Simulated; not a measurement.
Question: Te (trigonal Se type, P3_121) is relaxed with the unnamed program at the r²SCAN+D4 level (PAW). What lattice parameters of the conventional cell result?

Answer: a = 4.517 Å, c = 5.923 Å.

Question: Give the free coordinates with the occupied sites.

Answer: In one choice of origin and axes:

```tsv
atom	site	symmetry	x	y	z
Te	3a	.2.	0.7393	0.7393	0.0000
```

Question: Is it a metal or does it have a gap at this level?

Answer: A gap of 0.41 eV, indirect.

Measured, for comparison: gap (eV) 0.33 [compiled measured gap; temperature not stated; as given in Manish Kothakonda, Aaron D. Kaplan, Eric B. Isaacs et al., ACS Materials Au (2022), arXiv:2208.02841] against 0.41. The calculation is for a static lattice.

The r²SCAN+D4 relaxation kept the symmetry of its start; phonons on a q-mesh show no instability. Scalar-relativistic: spin–orbit coupling is off unless named, which matters more the heavier the elements.

Potentials: the later of the program's two PAW sets.
